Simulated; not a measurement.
With r²SCAN in a plane-wave PAW code, CoPt in the L1₀ or tetragonal B2 structure (P4/mmm) relaxes to a = 2.676 Å, c = 3.730 Å. Co has 12 nearest neighbours from 2.66 Å (cuboctahedral); Pt has 12 nearest neighbours from 2.66 Å (cuboctahedral). Against the elements it lies at -13 kJ/mol of atoms, with no fitted shifts.

Electronic character: metallic (no gap). The magnetic state found is ferromagnetic. The net moment is 1.22 μB per atom.

An equation-of-state fit gives a bulk modulus of 228 GPa. Bader charges are Co +0.58, Pt -0.58 e.

Measured, for comparison: c (Å) 3.707 [temperature not stated; as given in S Karoui, H Amara, B Legrand et al., Journal of Physics Condensed Matter (2013), arXiv:1204.5845] against 3.730. The calculation is for a static lattice.

The cell was relaxed with r²SCAN under the symmetry of its start. The final state is ferromagnetic, chosen from 5 collinear starts compared on coarse meshes (ties went to the first, and starts can fall back to one state), not a proven ground state. Textbook magnetic order: ferromagnetic. Other orbital occupations within this spin state were not tried. For itinerant 3d metals, meta-GGAs of the SCAN family and hybrids are commonly reported to give too large moments. Axis ratios of metals converge slowly with the k-mesh, so a and c are less sure than the volume. The references are the lowest solids computed at this level, not always the standard phases. Spin–orbit coupling is left out wherever it is not named.

Potentials: the earlier of the program's two PAW sets. The files were generated under PBE; for other functionals the program regenerates the frozen cores, and for LDA and PBEsol the local potential too.
